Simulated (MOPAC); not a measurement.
MOPAC input (PM7):

```
PM7 FORCE THERMO(298,298) PRECISE LET CHARGE=-1 GEO-OK AUX(PRECISION=9) THREADS=1
C2H4N

C     0.28173612 1   -0.40803105 1    0.74122231 1
N    -0.05801668 1    0.84015527 1    0.08472716 1
C    -0.06866471 1   -0.44520969 1   -0.69392826 1
H     0.76796452 1    1.40303542 1   -0.11046593 1
H    -1.04738488 1   -0.75183049 1   -1.04756264 1
H    -0.21032960 1   -0.81097709 1    1.56460831 1
H     0.70247631 1   -0.64262982 1   -1.42805874 1
```

Output:

```
 *******************************************************************************
 **                                                                           **
 **                              MOPAC v23.2.5                                **
 **                                                                           **
 *******************************************************************************
 ** MOPAC's Digital Object Identifier: https://doi.org/10.5281/zenodo.6511958 **
 **                                                                           **
 ** Please cite the open-source release paper for use of this MOPAC version:  **
 ** J. E. Moussa and J. J. P. Stewart (2026)                                  **
 ** MOPAC: An open-source semiempirical molecular orbital program             **
 ** J. Open Source Softw., 11(119), 8025, https://doi.org/10.21105/joss.08025 **
 *******************************************************************************

                              PM7 CALCULATION RESULTS

 *******************************************************************************
 *  PM7        - The PM7 Hamiltonian to be used
 *  GEO-OK     - OVERRIDE INTERATOMIC DISTANCE AND OTHER SAFETY CHECKS
 *
 *
 *
 *                 CHARGE ON SYSTEM = -1
 *
 *
 *
 *  LET        - OVERRIDE SOME SAFETY CHECKS
 *  PRECISE    - TIGHTER CRITERIA TO BE USED
 *  FORCE      - FORCE CALCULATION SPECIFIED
 *  AUX        - OUTPUT AUXILIARY INFORMATION
 *  THERMO     - THERMODYNAMIC QUANTITIES TO BE CALCULATED
 *******************************************************************************
PM7 FORCE THERMO(298,298) PRECISE LET CHARGE=-1 GEO-OK AUX(PRECISION=9) THREADS=1
 C2H4N

   ATOM   CHEMICAL          X               Y               Z
  NUMBER   SYMBOL      (ANGSTROMS)     (ANGSTROMS)     (ANGSTROMS)

     1       C          0.28173612  *  -0.40803105  *   0.74122231  *
     2       N         -0.05801668  *   0.84015527  *   0.08472716  *
     3       C         -0.06866471  *  -0.44520969  *  -0.69392826  *
     4       H          0.76796452  *   1.40303542  *  -0.11046593  *
     5       H         -1.04738488  *  -0.75183049  *  -1.04756264  *
     6       H         -0.21032960  *  -0.81097709  *   1.56460831  *
     7       H          0.70247631  *  -0.64262982  *  -1.42805874  *

          CARTESIAN COORDINATES

    NO.       ATOM           X           Y           Z

     1         C          0.2817     -0.4080      0.7412
     2         N         -0.0580      0.8402      0.0847
     3         C         -0.0687     -0.4452     -0.6939
     4         H          0.7680      1.4030     -0.1105
     5         H         -1.0474     -0.7518     -1.0476
     6         H         -0.2103     -0.8110      1.5646
     7         H          0.7025     -0.6426     -1.4281

 General Reference for PM7:
 "Optimization of Parameters for Semiempirical Methods VI: More Modifications to the
 NDDO Approximations and Re-optimization of Parameters", J. J. P. Stewart, J. Mol. Mod., 1:32, 19 (2013)
[...]
 REDUCED MASS        0.4410         C 1 -- N 2          +2.8% ( 15.0%)     72.2%
 EFFECTIVE MASS      1.3775
 FORCE CONSTANT      0.5162

 VIBRATION         11   11A          ATOM PAIR     ENERGY CONTRIBUTION    RADIAL
 FREQUENCY          1499.10         C 1 -- C 3         +26.2% ( 72.9%)     98.9%
 TRANSITION DIPOLE   0.2681         C 1 -- N 2         +20.2% ( 64.0%)     91.4%
 TRAVEL (Ang.)       0.1255         N 2 -- C 3         +18.5% ( 61.2%)     96.0%
 REDUCED MASS        2.8572         C 1 -- H 6          +9.0% ( 42.8%)     87.8%
 EFFECTIVE MASS     10.5303
 FORCE CONSTANT      3.7832

 VIBRATION         12   12A          ATOM PAIR     ENERGY CONTRIBUTION    RADIAL
 FREQUENCY          2701.97         C 3 -- H 5         +52.3% ( 74.7%)     98.9%
 TRANSITION DIPOLE   0.0501         C 3 -- H 7         +43.8% ( 68.4%)     98.6%
 TRAVEL (Ang.)       0.2273         N 2 -- H 4          +2.1% ( 14.8%)     99.2%
 REDUCED MASS        0.4829         N 2 -- C 3          +0.9% (  9.7%)      0.0%
 EFFECTIVE MASS      1.4453
 FORCE CONSTANT      2.0773

 VIBRATION         13   13A          ATOM PAIR     ENERGY CONTRIBUTION    RADIAL
 FREQUENCY          2765.64         C 3 -- H 7         +47.8% ( 68.5%)     97.9%
 TRANSITION DIPOLE   0.1356         C 3 -- H 5         +31.0% ( 55.1%)     95.4%
 TRAVEL (Ang.)       0.2626         N 2 -- H 4         +17.0% ( 40.8%)     99.4%
 REDUCED MASS        0.3537         C 1 -- H 6          +3.0% ( 17.0%)     99.2%
 EFFECTIVE MASS      1.2186
 FORCE CONSTANT      1.5938

 VIBRATION         14   14A          ATOM PAIR     ENERGY CONTRIBUTION    RADIAL
 FREQUENCY          2777.64         N 2 -- H 4         +75.9% ( 87.0%)     99.0%
 TRANSITION DIPOLE   0.1554         C 3 -- H 5         +14.0% ( 37.4%)     97.7%
 TRAVEL (Ang.)       0.2064         C 3 -- H 7          +5.6% ( 23.7%)     89.8%
 REDUCED MASS        0.5697         C 1 -- H 6          +3.5% ( 18.6%)     97.8%
 EFFECTIVE MASS      1.3045
 FORCE CONSTANT      2.5897

 VIBRATION         15   15A          ATOM PAIR     ENERGY CONTRIBUTION    RADIAL
 FREQUENCY          2816.92         C 1 -- H 6         +91.6% ( 96.6%)     98.7%
 TRANSITION DIPOLE   0.3094         N 2 -- H 4          +5.0% ( 22.6%)     99.4%
 TRAVEL (Ang.)       0.1710         C 1 -- C 3          +1.2% ( 11.1%)     61.0%
 REDUCED MASS        0.8182         C 1 -- N 2          +1.2% ( 10.9%)     50.7%
 EFFECTIVE MASS      1.4506
 FORCE CONSTANT      3.8251

      SYMMETRY NUMBER FOR POINT-GROUP C1  =  1

          SYSTEM IS A GROUND STATE

 C2H4N

          MOLECULE IS NOT LINEAR

          THERE ARE 15 GENUINE VIBRATIONS IN THIS SYSTEM
          THIS THERMODYNAMICS CALCULATION IS LIMITED TO
          MOLECULES WHICH HAVE NO INTERNAL ROTATIONS

                    CALCULATED THERMODYNAMIC PROPERTIES
                                          *
   TEMP. (K)   PARTITION FUNCTION   H.O.F.    ENTHALPY  HEAT CAPACITY ENTROPY
                                   KCAL/MOL   CAL/MOLE    CAL/K/MOL  CAL/K/MOL

 298.00  VIB.     0.1138D+01                   288.0599     3.9958     1.2228
         ROT.     0.9648D+04                   888.2803     2.9808    21.2125
         INT.     0.1098D+05                  1176.3402     6.9766    22.4353
         TRA.     0.2637D+27                  1480.4672     4.9680    37.1342
         TOT.                       64.272    2656.8074    11.9446    59.5695

   *: NOTE: HEATS OF FORMATION ARE RELATIVE TO THE
            ELEMENTS IN THEIR STANDARD STATE AT 298K
              (=  Standard Enthalpy of Formation).

            Hvib:  Zero-point energy is not included.
                   frequencies of less than zero cm-1 are not included.
            Hrot = (3/2)RT
            Htra = (3/2)RT + pV = (5/2)RT

            Heat capacity is Cp, not Cv

          For more information, see: HTTP://OpenMOPAC.net/Manual/thermochemistry.html

           FORCE CONSTANT IN CARTESIAN COORDINATES (Millidynes/A)

    ATOM   CHEMICAL       X               Y               Z
   NUMBER   SYMBOL  FORCE CONSTANT  FORCE CONSTANT  FORCE CONSTANT

      1       C        7.959196        5.027844        2.713474
      2       N        6.950556        4.531354        4.843366
      3       C        3.441304        9.377267        6.311159
      4       H        1.622481        1.044540        3.334004
      5       H        0.545946        1.982823        2.980564
      6       H        2.095070        1.324451        1.810039
      7       H        0.508525        2.073937        2.951148

 **********************
 *                    *
 * JOB ENDED NORMALLY *
 *                    *
 **********************

 == MOPAC DONE ==
```

The dipole moment of an ion depends on the origin.
